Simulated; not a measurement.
# BSiH2 (quartet): one geometry, many settings at scale of all distances = 1.132, part 2 of 2

Gaussian basis; the settings change from run to run. Earlier steps stand in the parts before.

### 8 MRCISD+Q(relaxed)(9,6)/6-31G

Contents of in.yaml:

```yaml
crystal:
  periodic: [false, false, false]
  atoms:
    - {symbol: Si, position_ang: [0.000000, 0.000000, 0.511426]}
    - {symbol: B, position_ang: [0.000000, 0.000000, -1.606051]}
    - {symbol: H, position_ang: [0.000000, 1.372767, 1.487866]}
    - {symbol: H, position_ang: [0.000000, -1.372767, 1.487866]}
basis:
  gaussian: {orbitals: 6-31G}
magnetization: {spin_polarized: false, initial_magnetization: 3}
correlation: {method: fic_mrcisd_q_relaxed, electrons: all, active_space: {window: {electrons: 9, orbitals: 6}, states: [{multiplicity: 4, weights: [0.5, 1]}]}}
```

On the command line:

```console
dft run in.yaml --threads 1 --pin off --events-out ev --progress --plain --max-ram 2393MiB
```

The log of the run:

```text
Functional definition: HF
  name "HF"
  cite "Fock, Z. Phys. 61, 126 (1930) doi:10.1007/BF01340294"
  parent pbe
  exchange = exact_x
  correlation = 0
575 factors; integrals over basis functions are off by at most 1.6e-7 eV
mean field evaluation 1: about -8556.8867 eV, gradient 7.6e0 eV
mean field evaluation 2: about -8556.8887 eV, gradient 7.6e0 eV
mean field evaluation 4: about -8558.4165 eV, gradient 2.2e0 eV
mean field evaluation 8: about -8558.5915 eV, gradient 1.1e-1 eV
mean field evaluation 16: about -8557.6435 eV, gradient 2.5e-2 eV
mean field evaluation 32: about -8558.5898 eV, gradient 2.0e-1 eV
mean field -8558.59183629 eV, -314.5224487616 hartree, gradient 3.5e-6 eV, S^2 3.750000; 6 other end points of the search recorded, 0 dependent functions left out
reference -8558.59183629 eV, -314.5224487616 hartree; 12, 9 occupied and 14, 17 virtual orbitals, 575 factors
state -8558.28250223 eV, -314.5110809449 hartree
state -8553.19949072 eV, -314.3242837171 hartree
contracted CI cycle   1: correlation 0.00000000 eV, 0.0000000000 hartree, residual 1.18e1 eV
contracted CI cycle   2: correlation -2.79639392 eV, -0.1027655811 hartree, residual 3.46e0 eV
contracted CI cycle   3: correlation -3.04053972 eV, -0.1117377737 hartree, residual 1.14e0 eV
contracted CI cycle   4: correlation -3.07246226 eV, -0.1129109056 hartree, residual 5.19e-1 eV
contracted CI cycle   5: correlation -3.07917980 eV, -0.1131577705 hartree, residual 2.03e-1 eV
contracted CI cycle   6: correlation -3.08025323 eV, -0.1131972183 hartree, residual 9.58e-2 eV
contracted CI cycle   7: correlation -3.08053896 eV, -0.1132077188 hartree, residual 5.31e-2 eV
contracted CI cycle   8: correlation -3.08059905 eV, -0.1132099271 hartree, residual 2.04e-2 eV
contracted CI cycle   9: correlation -3.08060999 eV, -0.1132103290 hartree, residual 8.15e-3 eV
contracted CI cycle  10: correlation -3.08061162 eV, -0.1132103890 hartree, residual 3.72e-3 eV
contracted CI cycle  11: correlation -3.08061193 eV, -0.1132104003 hartree, residual 1.56e-3 eV
contracted CI cycle  12: correlation -3.08061200 eV, -0.1132104028 hartree, residual 7.46e-4 eV
state -8558.28250223 eV, -314.5110809449 hartree; corrected -8561.73034635 eV, -314.6377868790 hartree
contracted CI cycle   1: correlation 0.00000000 eV, 0.0000000000 hartree, residual 1.14e1 eV
contracted CI cycle   2: correlation -2.94123894 eV, -0.1080885373 hartree, residual 3.32e0 eV
contracted CI cycle   3: correlation -3.24227832 eV, -0.1191515305 hartree, residual 1.33e0 eV
contracted CI cycle   4: correlation -3.30348327 eV, -0.1214007710 hartree, residual 7.15e-1 eV
contracted CI cycle   5: correlation -3.31858755 eV, -0.1219558429 hartree, residual 3.31e-1 eV
contracted CI cycle   6: correlation -3.32280414 eV, -0.1221108000 hartree, residual 1.79e-1 eV
contracted CI cycle   7: correlation -3.32407261 eV, -0.1221574154 hartree, residual 1.11e-1 eV
contracted CI cycle   8: correlation -3.32477528 eV, -0.1221832380 hartree, residual 1.13e-1 eV
contracted CI cycle   9: correlation -3.32831611 eV, -0.1223133611 hartree, residual 5.33e-1 eV
contracted CI cycle  10: correlation -3.32219766 eV, -0.1220885122 hartree, residual 1.86e-1 eV
contracted CI cycle  11: correlation -3.32319682 eV, -0.1221252305 hartree, residual 7.10e-2 eV
contracted CI cycle  12: correlation -3.32341865 eV, -0.1221333825 hartree, residual 4.94e-2 eV
contracted CI cycle  13: correlation -3.32350699 eV, -0.1221366291 hartree, residual 3.14e-2 eV
contracted CI cycle  14: correlation -3.32354728 eV, -0.1221381098 hartree, residual 2.11e-2 eV
contracted CI cycle  15: correlation -3.32355999 eV, -0.1221385770 hartree, residual 9.67e-3 eV
contracted CI cycle  16: correlation -3.32356306 eV, -0.1221386896 hartree, residual 4.98e-3 eV
contracted CI cycle  17: correlation -3.32356414 eV, -0.1221387293 hartree, residual 3.57e-3 eV
contracted CI cycle  18: correlation -3.32356470 eV, -0.1221387500 hartree, residual 2.96e-3 eV
contracted CI cycle  19: correlation -3.32356555 eV, -0.1221387810 hartree, residual 5.38e-3 eV
contracted CI cycle  20: correlation -3.32356198 eV, -0.1221386501 hartree, residual 1.24e-2 eV
contracted CI cycle  21: correlation -3.32356374 eV, -0.1221387147 hartree, residual 2.50e-3 eV
contracted CI cycle  22: correlation -3.32356389 eV, -0.1221387200 hartree, residual 1.08e-3 eV
state -8553.19949072 eV, -314.3242837171 hartree; corrected -8557.11768403 eV, -314.4682746653 hartree
state -8558.46652759 eV, -314.5178437518 hartree
state -8553.01336004 eV, -314.3174435410 hartree
contracted CI cycle   1: correlation 0.00000000 eV, 0.0000000000 hartree, residual 1.16e1 eV
contracted CI cycle   2: correlation -2.64143680 eV, -0.0970710119 hartree, residual 3.40e0 eV
contracted CI cycle   3: correlation -2.86866926 eV, -0.1054216509 hartree, residual 1.16e0 eV
contracted CI cycle   4: correlation -2.90538029 eV, -0.1067707563 hartree, residual 5.78e-1 eV
contracted CI cycle   5: correlation -2.91166734 eV, -0.1070018013 hartree, residual 1.85e-1 eV
contracted CI cycle   6: correlation -2.91264854 eV, -0.1070378595 hartree, residual 9.50e-2 eV
contracted CI cycle   7: correlation -2.91288262 eV, -0.1070464620 hartree, residual 5.24e-2 eV
contracted CI cycle   8: correlation -2.91294650 eV, -0.1070488094 hartree, residual 2.43e-2 eV
contracted CI cycle   9: correlation -2.91296047 eV, -0.1070493228 hartree, residual 1.00e-2 eV
contracted CI cycle  10: correlation -2.91296255 eV, -0.1070493994 hartree, residual 3.86e-3 eV
contracted CI cycle  11: correlation -2.91296286 eV, -0.1070494106 hartree, residual 1.59e-3 eV
state -8558.46652759 eV, -314.5178437518 hartree; corrected -8561.67480692 eV, -314.6357458426 hartree
contracted CI cycle   1: correlation 0.00000000 eV, 0.0000000000 hartree, residual 1.14e1 eV
contracted CI cycle   2: correlation -3.03338515 eV, -0.1114748482 hartree, residual 3.65e0 eV
contracted CI cycle   3: correlation -3.41695194 eV, -0.1255706678 hartree, residual 1.65e0 eV
contracted CI cycle   4: correlation -3.52436701 eV, -0.1295180989 hartree, residual 9.92e-1 eV
contracted CI cycle   5: correlation -3.54884717 eV, -0.1304177281 hartree, residual 5.14e-1 eV
contracted CI cycle   6: correlation -3.55873179 eV, -0.1307809813 hartree, residual 3.94e-1 eV
contracted CI cycle   7: correlation -3.56394128 eV, -0.1309724263 hartree, residual 2.42e-1 eV
contracted CI cycle   8: correlation -3.56589157 eV, -0.1310440980 hartree, residual 1.42e-1 eV
contracted CI cycle   9: correlation -3.56672358 eV, -0.1310746739 hartree, residual 9.87e-2 eV
contracted CI cycle  10: correlation -3.56694247 eV, -0.1310827179 hartree, residual 3.85e-2 eV
contracted CI cycle  11: correlation -3.56697881 eV, -0.1310840534 hartree, residual 1.62e-2 eV
contracted CI cycle  12: correlation -3.56698463 eV, -0.1310842674 hartree, residual 8.36e-3 eV
contracted CI cycle  13: correlation -3.56698684 eV, -0.1310843487 hartree, residual 5.06e-3 eV
contracted CI cycle  14: correlation -3.56698734 eV, -0.1310843669 hartree, residual 2.15e-3 eV
contracted CI cycle  15: correlation -3.56698746 eV, -0.1310843714 hartree, residual 1.26e-3 eV
contracted CI cycle  16: correlation -3.56698751 eV, -0.1310843733 hartree, residual 8.09e-4 eV
contracted CI cycle  17: correlation -3.56698752 eV, -0.1310843737 hartree, residual 3.28e-4 eV
state -8553.01336004 eV, -314.3174435410 hartree; corrected -8557.69493617 eV, -314.4894882903 hartree
state -8558.46652759 eV, -314.5178437518 hartree; corrected -8561.67480692 eV, -314.6357458426 hartree
state -8553.01336004 eV, -314.3174435410 hartree; corrected -8557.69493617 eV, -314.4894882903 hartree
WARN: the results are in doubt because another end's mean lies 0.063 eV lower, and its corrected mean 0.366 eV higher
Total energy: -8559.02155975 eV, -314.5382408078 hartree
In doubt: another end's mean lies 0.063 eV lower, and its corrected mean 0.366 eV higher
```

Wall time 2.8 s (1 thread of Arm Neoverse V2, shared host).

From the report: 6 determinants; active occupations (of the averaged states) 2.00, 2.00, 1.67, 1.33, 1.00, 1.00. The program marks this result as in doubt; its last lines say why.

### 9 MRCISD+Q(relaxed)(3,4)/6-31G

in.yaml, as its differences from that of step 8:

```diff
@@ -10,2 +10,3 @@
 magnetization: {spin_polarized: false, initial_magnetization: 3}
-correlation: {method: fic_mrcisd_q_relaxed, electrons: all, active_space: {window: {electrons: 9, orbitals: 6}, states: [{multiplicity: 4, weights: [0.5, 1]}]}}
+correlation: {method: fic_mrcisd_q_relaxed, electrons: all, active_space: {window: {electrons: 3, orbitals: 4}}}
+scf: {lower_state_search: off}
```

The command is unchanged.

The log of the run, shortened:

```text
Functional definition: HF
  name "HF"
  cite "Fock, Z. Phys. 61, 126 (1930) doi:10.1007/BF01340294"
  parent pbe
[...]
330 factors; integrals over basis functions are off by at most 2.2e-4 eV
[...]
mean field -8558.59173408 eV, -314.5224450058 hartree, gradient 3.2e-6 eV, S^2 3.750000; 0 other end points of the search recorded, 0 dependent functions left out
reference -8558.59173408 eV, -314.5224450058 hartree; 12, 9 occupied and 14, 17 virtual orbitals, 330 factors
state -8558.59173408 eV, -314.5224450058 hartree
contracted CI cycle   1: correlation 0.00000000 eV, 0.0000000000 hartree, residual 1.14e1 eV
contracted CI cycle   2: correlation -2.65075255 eV, -0.0974133594 hartree, residual 2.54e0 eV
contracted CI cycle   3: correlation -2.79557219 eV, -0.1027353831 hartree, residual 7.70e-1 eV
contracted CI cycle   4: correlation -2.81287207 eV, -0.1033711420 hartree, residual 2.56e-1 eV
contracted CI cycle   5: correlation -2.81461907 eV, -0.1034353430 hartree, residual 1.11e-1 eV
contracted CI cycle   6: correlation -2.81488981 eV, -0.1034452925 hartree, residual 3.82e-2 eV
contracted CI cycle   7: correlation -2.81492333 eV, -0.1034465243 hartree, residual 1.22e-2 eV
contracted CI cycle   8: correlation -2.81492763 eV, -0.1034466825 hartree, residual 5.08e-3 eV
contracted CI cycle   9: correlation -2.81492820 eV, -0.1034467033 hartree, residual 1.93e-3 eV
contracted CI cycle  10: correlation -2.81492829 eV, -0.1034467065 hartree, residual 6.31e-4 eV
state -8558.59173408 eV, -314.5224450058 hartree; corrected -8561.68651860 eV, -314.6361762391 hartree
WARN: 1 active orbitals are nearly empty or full. The corrections depend on them more than the energy does, and are more stable in an active space without them
Total energy: -8561.68651860 eV, -314.6361762391 hartree
Checks for a lower state left out: stability, starts, cluster_reference, orbital_swaps, neighbouring_geometries, increment
```

It took 0.6 s on 1 thread of Arm Neoverse V2, shared host.

From the report: 2 determinants; active occupations 1.00, 1.00, 1.00, 0.00. The report marks this result as in doubt.

### 10 NEVPT2(3,8)/6-31G

in.yaml, as its differences from that of step 9:

```diff
@@ -10,3 +10,2 @@
 magnetization: {spin_polarized: false, initial_magnetization: 3}
-correlation: {method: fic_mrcisd_q_relaxed, electrons: all, active_space: {window: {electrons: 3, orbitals: 4}}}
-scf: {lower_state_search: off}
+correlation: {method: sc_nevpt2, electrons: all, active_space: {window: {electrons: 3, orbitals: 8}}}
```

Same command.

The log of the run:

```text
Functional definition: HF
  name "HF"
  cite "Fock, Z. Phys. 61, 126 (1930) doi:10.1007/BF01340294"
  parent pbe
  exchange = exact_x
  correlation = 0
330 factors; integrals over basis functions are off by at most 2.2e-4 eV
mean field evaluation 1: about -8556.8401 eV, gradient 7.5e0 eV
mean field evaluation 2: about -8556.8885 eV, gradient 7.6e0 eV
mean field evaluation 4: about -8558.4048 eV, gradient 2.1e0 eV
mean field evaluation 8: about -8558.5896 eV, gradient 3.4e-1 eV
mean field evaluation 16: about -8558.5917 eV, gradient 3.2e-6 eV
mean field evaluation 32: about -8558.1320 eV, gradient 1.1e0 eV
mean field -8558.59173408 eV, -314.5224450058 hartree, gradient 3.2e-6 eV, S^2 3.750000; 6 other end points of the search recorded, 0 dependent functions left out
reference -8558.59173408 eV, -314.5224450058 hartree; 12, 9 occupied and 14, 17 virtual orbitals, 330 factors
state -8558.82871954 eV, -314.5311540606 hartree
state -8558.82871954 eV, -314.5311540606 hartree; corrected -8560.77028769 eV, -314.6025053740 hartree
Total energy: -8560.77028769 eV, -314.6025053740 hartree
```

Run time: 0.93 s. Hardware: 1 thread of Arm Neoverse V2, shared host.

From the report: 18 determinants; active occupations 0.99, 0.99, 0.99, 0.01, 0.01, 0.01, 0.00, 0.00.

### 11 The runs in one table

Where basis and cores are those of an earlier FCI/6-31G run (-8561.5820 eV), and the state is the same kind, the miss against it is given. † marks a result that the program doubts.

```
                                                  level         correlated  functions  energy (eV)  from FCI (meV)    time
                                       MP2 on UHF/6-31G  outside noble gas         26   -8560.6013           980.7  0.24 s
                                       CASCI(9,7)/6-31G                            26   -8558.7721          2809.8  0.21 s
                              BCCD(T) on ROHF/def2-SVPD  outside noble gas         60   -8561.8381                   3.8 s
                                   BCCD on UHF/def2-SVP            valence         42   -8561.3589                   3.1 s
                         BCCD/cc-pVDZ (on PBE orbitals)            valence         42   -8564.5465                   2.3 s
                     BCCD/6-31++G** (on B3LYP orbitals)  outside noble gas         54   -8563.7173                   6.5 s
MRCISD+Q(relaxed)(9,6)/6-31G (mean of several states) †                all         26   -8559.0216                   2.8 s
                         MRCISD+Q(relaxed)(3,4)/6-31G †                all         26   -8561.6865                   0.6 s
                                      NEVPT2(3,8)/6-31G                all         26   -8560.7703                  0.93 s
```

### 12 Outcome

What follows sums up all 2 parts.

| quantity | value |
| --- | --- |
| runs | 9 |
| quickest | CASCI(9,7)/6-31G, 0.21 s |
| slowest | BCCD/6-31++G** (on B3LYP orbitals), 6.5 s |

Total energies in different bases, with other cores or another treatment of relativity can't be set against each other. BCCD/6-31++G** (on B3LYP orbitals) took 31 times as long as CASCI(9,7)/6-31G; the jobs differ in more than the method. Hartree-Fock, CASSCF and CASCI lack dynamic correlation by design.
